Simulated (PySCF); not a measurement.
# CCl₃F: core binding energies at several levels of theory, part 4 of 4

PySCF 2.14.0. Atoms count from 0. Earlier steps stand in the parts before.

### Step 15. X-ray photoelectron lines: SCAN, non-relativistic

Job settings and geometry (Å):

```
{"job": {"kind": "xps", "x2c": false}, "charge": 0, "multiplicity": 1}
F      0.132129     0.655705    -1.233961
C      0.013648     0.027713    -0.071598
Cl     1.222264     0.672586     1.043688
Cl    -1.613070     0.307878     0.558031
Cl     0.279958    -1.699699    -0.332733
```

With the program's defaults for keys left out, this is: delta-SCF UKS SCAN, pcX-2 on the ionised atom, pcseg-1 elsewhere, non-relativistic.

The log of the run:

```text
ground state, core basis on atom 0 (F), 113 functions
  cycle   1  E = -1518.50429127  |g| = 7.31e-01
  cycle   2  E = -1518.15209783  |g| = 1.56e+00
  cycle   3  E = -1518.60757854  |g| = 6.01e-02
  cycle   4  E = -1518.60790834  |g| = 4.89e-02
  cycle   5  E = -1518.60838715  |g| = 1.67e-02
  cycle   6  E = -1518.60843956  |g| = 1.81e-03
  cycle   7  E = -1518.60844216  |g| = 4.40e-04
  E(ground) = -1518.61787085 Eh
hole in F 1s of atom 0
  cycle   1  E = -1492.20947955  |g| = 2.58e+00
  cycle   2  E = -1491.62326479  |g| = 2.40e+00
  cycle   3  E = -1492.74557271  |g| = 8.33e-01
  cycle   4  E = -1492.93255522  |g| = 6.15e-01
  cycle   5  E = -1493.10589299  |g| = 4.51e-02
  cycle   6  E = -1493.10654395  |g| = 2.09e-02
  cycle   7  E = -1493.10677034  |g| = 2.87e-03
  cycle   8  E = -1493.10677349  |g| = 8.32e-04
  cycle   9  E = -1493.10677439  |g| = 2.54e-04
  E(ion) = -1493.11953666 Eh   <S^2> = 0.7575   hole on atom = 1.000   binding energy = 693.845 eV
ground state, core basis on atom 1 (C), 113 functions
  cycle   1  E = -1518.57960825  |g| = 1.08e-01
  cycle   2  E = -1518.57569900  |g| = 1.84e-01
  cycle   3  E = -1518.58117076  |g| = 1.39e-02
  cycle   4  E = -1518.58118490  |g| = 1.12e-02
  cycle   5  E = -1518.58121200  |g| = 1.70e-03
  cycle   6  E = -1518.58121410  |g| = 1.40e-04
  E(ground) = -1518.58635606 Eh
hole in C 1s of atom 1
  cycle   1  E = -1507.06304505  |g| = 1.52e+00
  cycle   2  E = -1503.72553189  |g| = 3.09e+00
  cycle   3  E = -1507.43438741  |g| = 6.70e-01
  cycle   4  E = -1507.52719372  |g| = 5.61e-01
  cycle   5  E = -1507.63484990  |g| = 1.33e-01
  cycle   6  E = -1507.64152408  |g| = 2.01e-02
  cycle   7  E = -1507.64173595  |g| = 7.32e-03
  cycle   8  E = -1507.64178470  |g| = 3.60e-03
  cycle   9  E = -1507.64180349  |g| = 1.88e-03
  cycle  10  E = -1507.64180735  |g| = 6.59e-04
  cycle  11  E = -1507.64180743  |g| = 3.11e-04
  E(ion) = -1507.63895591 Eh   <S^2> = 0.7954   hole on atom = 1.000   binding energy = 297.894 eV
ground state, core basis on atom 2 (Cl), 124 functions
  cycle   1  E = -1518.58931540  |g| = 3.86e-02
  cycle   2  E = -1518.58933645  |g| = 2.48e-02
  cycle   3  E = -1518.58941107  |g| = 1.66e-02
  cycle   4  E = -1518.58945270  |g| = 3.96e-03
  cycle   5  E = -1518.58946043  |g| = 1.16e-03
  cycle   6  E = -1518.58946195  |g| = 4.23e-04
  E(ground) = -1518.58247325 Eh
hole in Cl 1s of atom 2
  cycle   1  E = -1413.72806137  |g| = 5.42e+00
  cycle   2  E = -1412.98579295  |g| = 2.48e+00
  cycle   3  E = -1413.40907777  |g| = 1.61e+00
  cycle   4  E = -1414.93785252  |g| = 2.14e-01
  cycle   5  E = -1414.93646542  |g| = 2.06e-01
  cycle   6  E = -1414.95440826  |g| = 5.88e-02
  cycle   7  E = -1414.95583532  |g| = 1.66e-02
  cycle   8  E = -1414.95592041  |g| = 9.61e-03
  cycle   9  E = -1414.95595617  |g| = 2.24e-03
  cycle  10  E = -1414.95595845  |g| = 7.38e-04
  cycle  11  E = -1414.95595805  |g| = 3.04e-04
  E(ion) = -1414.95657541 Eh   <S^2> = 0.7532   hole on atom = 1.000   binding energy = 2819.804 eV
hole in Cl 2p of atom 2
  cycle   1  E = -1510.48321043  |g| = 1.70e+00
  cycle   2  E = -1509.25946287  |g| = 1.73e+00
  cycle   3  E = -1510.48203211  |g| = 8.66e-01
  cycle   4  E = -1510.91383831  |g| = 2.32e-01
  cycle   5  E = -1510.93265163  |g| = 1.47e-01
  cycle   6  E = -1510.94263543  |g| = 2.41e-02
  cycle   7  E = -1510.94280881  |g| = 1.53e-02
  cycle   8  E = -1510.94288776  |g| = 5.27e-03
  cycle   9  E = -1510.94289576  |g| = 9.08e-04
  cycle  10  E = -1510.94289566  |g| = 2.35e-04
  E(ion) = -1510.94316808 Eh   <S^2> = 0.7521   hole on atom = 1.001   binding energy = 207.876 eV
  2p3/2 = 207.260 eV   2p1/2 = 208.887 eV
```

Wall time 6.1 s (1 thread of Intel Xeon 6975P-C, shared host); peak memory 0.41 GiB.

Binding energies by hole, beside the orbital energy of the ground state; the difference holds orbital relaxation and, for a density functional, its self-interaction error:

```csv
hole,stands for,environment,ΔSCF (eV; 2p as the shell's mean),−ε (eV),⟨S²⟩,measured (eV)
F1s on F0,F0,fluorine on an sp3 carbon,693.85,668.0,0.757,–
C1s on C1,C1,fully substituted sp3 carbon bonded to 3 Cl and F,297.89,281.1,0.795,–
Cl1s on Cl2,"Cl2, Cl3, Cl4",chlorine bonded to C,2819.80,2754.8,0.753,2829.30
Cl2p on Cl2,"Cl2, Cl3, Cl4",chlorine bonded to C,207.80,194.5,0.752,–
```

Measured: gas; Cunha, Hait, Kang, Mao, Head-Gordon, J. Phys. Chem. Lett. 2022, 13, 3438 (arXiv:2111.08405).

Each hole run stands for the others of its class of like atoms.

With the spin-orbit splitting: Cl2 2p3/2 207.26, 2p1/2 208.89 eV. The table gives each 2p level as the mean over the whole 2p shell (two parts 2p3/2, one part 2p1/2), which differs a little from the single hole in the log.

### Step 16. Outcome

The summary covers parts 1 to 4.

```
                                           quantity                 value
                                        point group                   C3v
               rotational constants (main isotopes)  2.46, 2.46, 1.72 GHz
                   F1s binding energies, SCAN/pcX-2          F0 694.48 eV
                   C1s binding energies, SCAN/pcX-2          C1 297.98 eV
                  Cl1s binding energies, SCAN/pcX-2        Cl2 2829.84 eV
                  Cl2p binding energies, SCAN/pcX-2         Cl2 207.82 eV
                 F1s binding energies, r2SCAN/pcX-2          F0 694.35 eV
                 C1s binding energies, r2SCAN/pcX-2          C1 297.79 eV
                Cl1s binding energies, r2SCAN/pcX-2        Cl2 2829.31 eV
                Cl2p binding energies, r2SCAN/pcX-2         Cl2 207.65 eV
                  F1s binding energies, B3LYP/pcX-2          F0 694.07 eV
                  C1s binding energies, B3LYP/pcX-2          C1 297.76 eV
                 Cl1s binding energies, B3LYP/pcX-2        Cl2 2827.42 eV
                 Cl2p binding energies, B3LYP/pcX-2         Cl2 207.35 eV
                   F1s binding energies, PBE0/pcX-2          F0 693.54 eV
                   C1s binding energies, PBE0/pcX-2          C1 297.39 eV
                  Cl1s binding energies, PBE0/pcX-2        Cl2 2826.84 eV
                  Cl2p binding energies, PBE0/pcX-2         Cl2 207.19 eV
                    F1s binding energies, PBE/pcX-2          F0 693.18 eV
                    C1s binding energies, PBE/pcX-2          C1 296.67 eV
                   Cl1s binding energies, PBE/pcX-2        Cl2 2825.23 eV
                   Cl2p binding energies, PBE/pcX-2         Cl2 206.61 eV
                   F1s binding energies, TPSS/pcX-2          F0 694.19 eV
                   C1s binding energies, TPSS/pcX-2          C1 297.41 eV
                  Cl1s binding energies, TPSS/pcX-2        Cl2 2827.95 eV
                  Cl2p binding energies, TPSS/pcX-2         Cl2 206.60 eV
                     F1s binding energies, HF/pcX-2          F0 693.74 eV
                    Cl1s binding energies, HF/pcX-2        Cl2 2831.06 eV
                    Cl2p binding energies, HF/pcX-2         Cl2 207.44 eV
              F1s binding energies, CAM-B3LYP/pcX-2          F0 694.27 eV
              C1s binding energies, CAM-B3LYP/pcX-2          C1 297.81 eV
             Cl1s binding energies, CAM-B3LYP/pcX-2        Cl2 2828.07 eV
             Cl2p binding energies, CAM-B3LYP/pcX-2         Cl2 207.35 eV
                   F1s binding energies, SCAN/pcX-1          F0 694.65 eV
                   C1s binding energies, SCAN/pcX-1          C1 297.92 eV
                  Cl1s binding energies, SCAN/pcX-1        Cl2 2829.87 eV
                  Cl2p binding energies, SCAN/pcX-1         Cl2 207.93 eV
                F1s binding energies, SCAN/cc-pCVTZ          F0 694.58 eV
                C1s binding energies, SCAN/cc-pCVTZ          C1 297.99 eV
               Cl1s binding energies, SCAN/cc-pCVTZ        Cl2 2828.40 eV
               Cl2p binding energies, SCAN/cc-pCVTZ         Cl2 207.84 eV
               F1s binding energies, SCAN/def2-TZVP          F0 695.19 eV
               C1s binding energies, SCAN/def2-TZVP          C1 298.32 eV
              Cl1s binding energies, SCAN/def2-TZVP        Cl2 2834.03 eV
              Cl2p binding energies, SCAN/def2-TZVP         Cl2 208.37 eV
           F1s binding energies, SCAN/unc-def2-TZVP          F0 694.51 eV
           C1s binding energies, SCAN/unc-def2-TZVP          C1 297.95 eV
          Cl1s binding energies, SCAN/unc-def2-TZVP        Cl2 2829.78 eV
          Cl2p binding energies, SCAN/unc-def2-TZVP         Cl2 207.78 eV
 F1s binding energies, SCAN/pcX-2, non-relativistic          F0 693.85 eV
 C1s binding energies, SCAN/pcX-2, non-relativistic          C1 297.89 eV
Cl1s binding energies, SCAN/pcX-2, non-relativistic        Cl2 2819.80 eV
Cl2p binding energies, SCAN/pcX-2, non-relativistic         Cl2 207.80 eV
```

Single values in the summary come from the first run of each kind that ended normally (SCAN/pcX-2), which need not be the best level. The optimisation took 6 steps and gained 0.034 eV; among the close pairs (by a distance rule), C1–Cl3 changed most, from 1.805 to 1.767 Å. At B3LYP/pcX-2 the measured binding energy compared here is missed by -1.88 eV. At PBE0/pcX-2 the measured binding energy compared here is missed by -2.46 eV. At PBE/pcX-2 the measured binding energy compared here is missed by -4.07 eV. At TPSS/pcX-2 the measured binding energy compared here is missed by -1.35 eV. At HF/pcX-2 the measured binding energy compared here is missed by +1.76 eV. At CAM-B3LYP/pcX-2 the measured binding energy compared here is missed by -1.23 eV. At SCAN/cc-pCVTZ the measured binding energy compared here is missed by -0.90 eV. At SCAN/def2-TZVP the measured binding energy compared here is missed by +4.73 eV. At SCAN/unc-def2-TZVP the measured binding energy compared here is missed by +0.48 eV. At SCAN/pcX-2, non-relativistic the measured binding energy compared here is missed by -9.50 eV.
